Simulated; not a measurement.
**AlH₂+ (triplet): one geometry, many settings at angle H2–Al1–H3 = 180.0°**

What do other methods and options give for AlH₂+ (triplet) at this geometry, and how long do they take?

The runs use an electronic-structure code, Gaussian basis; the settings change from run to run.

14 further runs of the same task are left out: 9 that didn't finish, 5 set aside as unsound or not needed.

## Step 1: What is computed

The geometry derives from a PBE0/def2-TZVP stationary point (not a proven minimum). One angle is set to the value named; bond lengths are kept.

3 atoms, charge 1, spin multiplicity 3.

Atoms are counted from 1 here; the program's logs count them from 0.

Bond lengths: Al1–H2 1.722 Å, Al1–H3 1.722 Å. Angles: H2–Al1–H3 180.0°.

## Step 2: CCSDT on ROHF/STO-3G

in.yaml

```yaml
crystal:
  periodic: [false, false, false]
  atoms:
    - {symbol: Al, position_ang: [0.000000, 0.000000, 0.000000]}
    - {symbol: H, position_ang: [0.000000, 0.000000, -1.722208]}
    - {symbol: H, position_ang: [0.000000, 0.000000, 1.722208]}
basis:
  gaussian: {orbitals: STO-3G}
total_charge: 1
magnetization: {spin_polarized: false, initial_magnetization: 2}
correlation: {method: ccsdt, electrons: valence}
output: {forces: true}
```

On the command line:

```sh
$ dft run in.yaml --threads 1 --pin off --events-out ev --progress --plain --max-ram 2393MiB
```

Output, shortened:

```text
Functional definition: HF
  name "HF"
  cite "Fock, Z. Phys. 61, 126 (1930) doi:10.1007/BF01340294"
  parent pbe
[...]
163 factors; integrals over basis functions are off by at most 2.5e-8 eV
[...]
mean field -6524.05427918 eV, -239.7545725972 hartree, gradient 2.0e-6 eV, S^2 2.000000; 1 other end points of the search recorded, 0 dependent functions left out
determinant -6524.05427918 eV, -239.7545725972 hartree, with singles and doubles -6525.27896776 eV, -239.7995790723 hartree
determinant -6520.72598633 eV, -239.6322600908 hartree, with singles and doubles -6522.64697358 eV, -239.7028550702 hartree
5 core orbitals not correlated: weight in the atoms' cores, before any rotation towards them, 0.999 or more for the frozen orbitals, at most 0.001 for the correlated occupied ones
reference -6524.05427918 eV, -239.7545725972 hartree; 3, 1 occupied and 3, 5 virtual orbitals, 163 factors
second order -0.63786391 eV of doubles, -0.00000000 eV of singles
cycle   1  -0.94338308 eV  change   -3.1e-1 eV  update   6.8e-2
[...]
cycle  10  -1.22872421 eV  change   -4.6e-9 eV  update   2.2e-8
[...]
Total energy: -6525.28300339 eV, -239.7997273791 hartree
Atom 0 at     0.000000     0.000000     0.000000 Å, force     0.000000     0.000000    -0.000000 eV/Å
Atom 1 at     0.000000     0.000000    -1.722208 Å, force    -0.000000     0.000000    -3.076603 eV/Å
Atom 2 at     0.000000     0.000000     1.722208 Å, force     0.000000    -0.000000     3.076603 eV/Å
Dipole moment:    -0.000000     0.000000     0.000000 e Å
```

Wall time 0.39 s (1 thread of Arm Neoverse V2, shared host).

From the report: correlation -1.2287 eV; T1 0.012; largest double amplitude 0.17.

## Step 3: CCSD on ROHF/cc-pVDZ

Edit in.yaml of step 2 so:

```diff
@@ -7,6 +7,5 @@
 basis:
-  gaussian: {orbitals: STO-3G}
+  gaussian: {orbitals: cc-pVDZ}
 total_charge: 1
 magnetization: {spin_polarized: false, initial_magnetization: 2}
-correlation: {method: ccsdt, electrons: valence}
-output: {forces: true}
+correlation: {method: ccsd, electrons: all}
```

Same command.

Output, shortened:

```text
Functional definition: HF
  name "HF"
  cite "Fock, Z. Phys. 61, 126 (1930) doi:10.1007/BF01340294"
  parent pbe
[...]
266 factors; integrals over basis functions are off by at most 1.0e-3 eV
[...]
mean field -6601.54394929 eV, -242.6022654491 hartree, gradient 5.7e-7 eV, S^2 2.000000; 3 other end points of the search recorded, 0 dependent functions left out
[...]
determinant -6601.54394929 eV, -242.6022654491 hartree, with singles and doubles -6603.27906044 eV, -242.6660296077 hartree
determinant -6600.14392596 eV, -242.5508155407 hartree, with singles and doubles -6602.47853233 eV, -242.6366107424 hartree
determinant -6598.11696950 eV, -242.4763262648 hartree, with singles and doubles -6600.42640101 eV, -242.5611963074 hartree
determinant -6598.06979696 eV, -242.4745927059 hartree, with singles and doubles -6600.86591599 eV, -242.5773481850 hartree
reference -6601.54394929 eV, -242.6022654491 hartree; 8, 6 occupied and 20, 22 virtual orbitals, 266 factors
second order -1.18648112 eV of doubles, -0.06031720 eV of singles
cycle   1  -1.73532165 eV  change   -2.1e-4 eV  update   3.7e-4
[...]
cycle   6  -1.73549335 eV  change   -8.1e-6 eV  update   1.5e-6
Total energy: -6603.27944263 eV, -242.6660436532 hartree
```

Wall time 0.75 s (1 thread of Arm Neoverse V2, shared host).

From the report: correlation -1.7355 eV; T1 0.014; largest double amplitude 0.11.

## Step 4: MP2 on ROHF/def2-TZVP

Edit in.yaml of step 3 so:

```diff
@@ -7,5 +7,6 @@
 basis:
-  gaussian: {orbitals: cc-pVDZ}
+  gaussian: {orbitals: def2-TZVP}
 total_charge: 1
 magnetization: {spin_polarized: false, initial_magnetization: 2}
-correlation: {method: ccsd, electrons: all}
+correlation: {method: mp2, electrons: valence}
+accuracy: high
```

Launched as before.

Output:

```text
Functional definition: HF
  name "HF"
  cite "Fock, Z. Phys. 61, 126 (1930) doi:10.1007/BF01340294"
  parent pbe
  exchange = exact_x
  correlation = 0
709 factors; integrals over basis functions are off by at most 3.9e-9 eV
mean field evaluation 1: about -6601.1659 eV, gradient 5.3e0 eV
mean field evaluation 2: about -6601.1717 eV, gradient 5.3e0 eV
mean field evaluation 4: about -6601.7009 eV, gradient 8.3e-1 eV
mean field evaluation 8: about -6601.7148 eV, gradient 1.9e-1 eV
mean field -6601.71512398 eV, -242.6085560029 hartree, gradient 2.3e-8 eV, S^2 2.000000; 0 other end points of the search recorded, 0 dependent functions left out
mean field evaluation 16: about -6601.2356 eV, gradient 5.4e0 eV
mean field evaluation 32: about -6601.7403 eV, gradient 2.0e0 eV
5 core orbitals not correlated: weight in the atoms' cores, before any rotation towards them, 1.000 or more for the frozen orbitals, at most 0.000 for the correlated occupied ones
reference -6601.71512398 eV, -242.6085560029 hartree; 3, 1 occupied and 41, 43 virtual orbitals, 709 factors
second order -1.17374065 eV of doubles, -0.06328161 eV of singles
Total energy: -6602.95214625 eV, -242.6540157328 hartree
```

It took 0.54 s on 1 thread of Arm Neoverse V2, shared host.

## Step 5: CCSDT(Q)/B on UHF/def2-TZVP

Edit in.yaml of step 4 so:

```diff
@@ -9,4 +9,3 @@
 total_charge: 1
-magnetization: {spin_polarized: false, initial_magnetization: 2}
-correlation: {method: mp2, electrons: valence}
-accuracy: high
+magnetization: {spin_polarized: true, initial_magnetization: 2}
+correlation: {method: ccsdt_q_b, electrons: outside_noble_gas}
```

Same command.

Output, shortened:

```text
Functional definition: HF
  name "HF"
  cite "Fock, Z. Phys. 61, 126 (1930) doi:10.1007/BF01340294"
  parent pbe
[...]
617 factors; integrals over basis functions are off by at most 2.4e-7 eV
[...]
mean field -6601.81131368 eV, -242.6120909093 hartree, gradient 2.2e-6 eV, S^2 2.075569; 9 other end points of the search recorded, 0 dependent functions left out
determinant -6601.81131368 eV, -242.6120909093 hartree, with singles and doubles -6603.42358071 eV, -242.6713406297 hartree
determinant -6601.79823326 eV, -242.6116102127 hartree, with singles and doubles -6603.45965347 eV, -242.6726662795 hartree
determinant -6600.62061216 eV, -242.5683334354 hartree, with singles and doubles -6602.66919021 eV, -242.6436172903 hartree
determinant -6598.60462178 eV, -242.4942471556 hartree, with singles and doubles -6600.65459511 eV, -242.5695822858 hartree
determinant -6601.81131368 eV, -242.6120909093 hartree, with singles and doubles -6603.41594767 eV, -242.6710601207 hartree
determinant -6601.79823326 eV, -242.6116102127 hartree, with singles and doubles -6603.42074125 eV, -242.6712362816 hartree
[...]
5 core orbitals not correlated: weight in the atoms' cores, before any rotation towards them, 1.000 or more for the frozen orbitals, at most 0.000 for the correlated occupied ones
reference -6601.79823326 eV, -242.6116102127 hartree; 3, 1 occupied and 41, 43 virtual orbitals, 617 factors
second order -1.14399485 eV of doubles, -0.00000000 eV of singles
cycle   1  -1.41877715 eV  change   -2.7e-1 eV  update   6.2e-2
[...]
cycle  13  -1.66749100 eV  change   -7.6e-9 eV  update   3.2e-7
perturbative correction -0.00033059 eV, -0.0000121488 hartree
Total energy: -6603.46605485 eV, -242.6729015255 hartree
```

Wall time 7 s (1 thread of Arm Neoverse V2, shared host).

From the report: ⟨S²⟩ of the determinant 2.007 (pure triplet: 2.00); correlation -1.6678 eV; T1 0.020; largest double amplitude 0.11.

## Step 6: CCSD on ROHF/6-31G*

in.yaml

```yaml
crystal:
  periodic: [false, false, false]
  atoms:
    - {symbol: Al, position_ang: [0.000000, 0.000000, 0.000000]}
    - {symbol: H, position_ang: [0.000000, 0.000000, -1.722208]}
    - {symbol: H, position_ang: [0.000000, 0.000000, 1.722208]}
basis:
  gaussian: {orbitals: "6-31G*"}
total_charge: 1
magnetization: {spin_polarized: false, initial_magnetization: 2}
correlation: {method: ccsd, electrons: outside_noble_gas}
accuracy: high
output: {forces: true}
```

Launched as before.

Output, shortened:

```text
Functional definition: HF
  name "HF"
  cite "Fock, Z. Phys. 61, 126 (1930) doi:10.1007/BF01340294"
  parent pbe
[...]
392 factors; integrals over basis functions are off by at most 2.6e-9 eV
[...]
mean field -6601.02281454 eV, -242.5831141004 hartree, gradient 2.5e-8 eV, S^2 2.000000; 3 other end points of the search recorded, 0 dependent functions left out
[...]
determinant -6601.02281454 eV, -242.5831141004 hartree, with singles and doubles -6602.46296793 eV, -242.6360387615 hartree
determinant -6599.64525691 eV, -242.5324897911 hartree, with singles and doubles -6601.61135700 eV, -242.6047426367 hartree
determinant -6597.63359923 eV, -242.4585627351 hartree, with singles and doubles -6599.52066289 eV, -242.5279110454 hartree
determinant -6597.56254503 eV, -242.4559515415 hartree, with singles and doubles -6599.99313300 eV, -242.5452740019 hartree
5 core orbitals not correlated: weight in the atoms' cores, before any rotation towards them, 1.000 or more for the frozen orbitals, at most 0.000 for the correlated occupied ones
reference -6601.02281454 eV, -242.5831141004 hartree; 3, 1 occupied and 15, 17 virtual orbitals, 392 factors
second order -0.91604602 eV of doubles, -0.05274514 eV of singles
cycle   1  -1.44055862 eV  change   -4.1e-4 eV  update   2.8e-4
[...]
cycle  15  -1.44087614 eV  change  -3.3e-10 eV  update  1.7e-10
[...]
Total energy: -6602.46369068 eV, -242.6360653220 hartree
Atom 0 at     0.000000     0.000000     0.000000 Å, force     0.000000    -0.000000    -0.000000 eV/Å
Atom 1 at     0.000000     0.000000    -1.722208 Å, force    -0.000000     0.000000    -2.502558 eV/Å
Atom 2 at     0.000000     0.000000     1.722208 Å, force    -0.000000     0.000000     2.502558 eV/Å
Dipole moment:    -0.000000     0.000000     0.000000 e Å
```

It took 0.6 s on 1 thread of Arm Neoverse V2, shared host.

From the report: correlation -1.4409 eV; T1 0.020; largest double amplitude 0.13.

## Step 7: CCSDT(Q)/cc-pVDZ

in.yaml

```yaml
crystal:
  periodic: [false, false, false]
  atoms:
    - {symbol: Al, position_ang: [0.000000, 0.000000, 0.000000]}
    - {symbol: H, position_ang: [0.000000, 0.000000, -1.722208]}
    - {symbol: H, position_ang: [0.000000, 0.000000, 1.722208]}
basis:
  gaussian: {orbitals: cc-pVDZ}
total_charge: 1
magnetization: {spin_polarized: true, initial_magnetization: 2}
hamiltonian: {xc: {name: r2SCAN}}
correlation: {method: ccsdt_q, electrons: outside_noble_gas}
accuracy: high
```

The command is unchanged.

Output:

```text
Functional definition: r2SCAN
  name "r2SCAN"
  cite "Furness, Kaplan, Ning, Perdew & Sun, J. Phys. Chem. Lett. 11, 8208 (2020) doi:10.1021/acs.jpclett.0c02405"
  cite "Furness, Kaplan, Ning, Perdew & Sun, J. Phys. Chem. Lett. 11, 9248 (2020) doi:10.1021/acs.jpclett.0c03077"
  parent r2scan
  parameter k0 = 0.174
  parameter k1 = 0.065
  parameter a1 = 4.9479
  exchange = r2scan_x(k0 = k0, k1 = k1, a1 = a1)
  correlation = r2scan_c
527 factors; integrals over basis functions are off by at most 2.9e-9 eV
mean field evaluation 1: about -6614.2040 eV, gradient 5.0e0 eV
mean field evaluation 2: about -6614.2033 eV, gradient 5.0e0 eV
mean field evaluation 4: about -6614.6127 eV, gradient 4.0e-1 eV
mean field evaluation 8: about -6614.6158 eV, gradient 7.4e-4 eV
mean field evaluation 16: about -6614.6158 eV, gradient 1.3e-6 eV
mean field evaluation 32: about -6613.9752 eV, gradient 1.4e-1 eV
mean field evaluation 64: about -6614.5969 eV, gradient 2.4e-1 eV
mean field evaluation 96: about -6613.9790 eV, gradient 1.5e-1 eV
mean field evaluation 128: about -6614.6158 eV, gradient 4.3e-8 eV
mean field -6614.61582834 eV, -243.0826481439 hartree, gradient 4.3e-8 eV, S^2 2.003114; 10 other end points of the search recorded, 0 dependent functions left out
5 core orbitals not correlated: weight in the atoms' cores, before any rotation towards them, 1.000 or more for the frozen orbitals, at most 0.000 for the correlated occupied ones
reference -6601.45974299 eV, -242.5991709249 hartree; 3, 1 occupied and 20, 22 virtual orbitals, 527 factors
second order -1.11401591 eV of doubles, -0.07612410 eV of singles
cycle   1  -1.47951407 eV  change   -2.9e-1 eV  update   6.2e-2
cycle   2  -1.68077875 eV  change   -2.0e-1 eV  update   3.1e-2
cycle   3  -1.69266233 eV  change   -1.2e-2 eV  update   7.1e-3
cycle   4  -1.69738324 eV  change   -4.7e-3 eV  update   2.2e-3
cycle   5  -1.69685974 eV  change    5.2e-4 eV  update   8.5e-4
cycle   6  -1.69684888 eV  change    1.1e-5 eV  update   3.3e-4
cycle   7  -1.69716833 eV  change   -3.2e-4 eV  update   1.2e-4
cycle   8  -1.69718517 eV  change   -1.7e-5 eV  update   3.8e-5
cycle   9  -1.69715417 eV  change    3.1e-5 eV  update   9.9e-6
cycle  10  -1.69716132 eV  change   -7.1e-6 eV  update   3.1e-6
cycle  11  -1.69716082 eV  change    4.9e-7 eV  update   1.1e-6
cycle  12  -1.69716128 eV  change   -4.6e-7 eV  update   4.8e-7
cycle  13  -1.69716108 eV  change    1.9e-7 eV  update   1.6e-7
cycle  14  -1.69716112 eV  change   -3.6e-8 eV  update   4.4e-8
cycle  15  -1.69716112 eV  change    4.6e-9 eV  update   1.4e-8
cycle  16  -1.69716115 eV  change   -3.1e-8 eV  update   1.5e-8
cycle  17  -1.69716117 eV  change   -2.0e-8 eV  update   6.2e-9
cycle  18  -1.69716117 eV  change   -3.8e-9 eV  update   1.6e-9
cycle  19  -1.69716117 eV  change   6.0e-10 eV  update  5.1e-10
cycle  20  -1.69716117 eV  change   2.5e-10 eV  update  1.9e-10
perturbative correction -0.00021279 eV, -0.0000078199 hartree
Total energy: -6603.15711695 eV, -242.6615482674 hartree
```

Run time: 22 s. Hardware: 1 thread of Arm Neoverse V2, shared host.

From the report: ⟨S²⟩ of the determinant 2.003 (pure triplet: 2.00); correlation -1.6974 eV; T1 0.023; largest double amplitude 0.12. The orbitals are Kohn-Sham ones, so correlation energy and T1 don't compare with those on Hartree-Fock orbitals.

## Step 8: The runs in one table

| level | correlated | functions | energy (eV) | time |
| --- | --- | --- | --- | --- |
| CCSDT on ROHF/STO-3G | valence | 11 | -6525.2830 | 0.39 s |
| CCSD on ROHF/cc-pVDZ | all | 28 | -6603.2794 | 0.75 s |
| MP2 on ROHF/def2-TZVP | valence | 49 | -6602.9521 | 0.54 s |
| CCSDT(Q)/B on UHF/def2-TZVP | outside noble gas | 49 | -6603.4661 | 7 s |
| CCSD on ROHF/6-31G* | outside noble gas | 23 | -6602.4637 | 0.6 s |
| CCSDT(Q)/cc-pVDZ (on r2SCAN orbitals) | outside noble gas | 28 | -6603.1571 | 22 s |

## Step 9: Summary of results

| quantity | value |
| --- | --- |
| runs | 6 |
| quickest | CCSDT on ROHF/STO-3G, 0.39 s |
| slowest | CCSDT(Q)/cc-pVDZ (on r2SCAN orbitals), 22 s |

**Reading.** Total energies in different bases, with other cores or another treatment of relativity can't be set against each other. CCSDT(Q)/cc-pVDZ (on r2SCAN orbitals) took 56 times as long as CCSDT on ROHF/STO-3G; the jobs differ in more than the method.
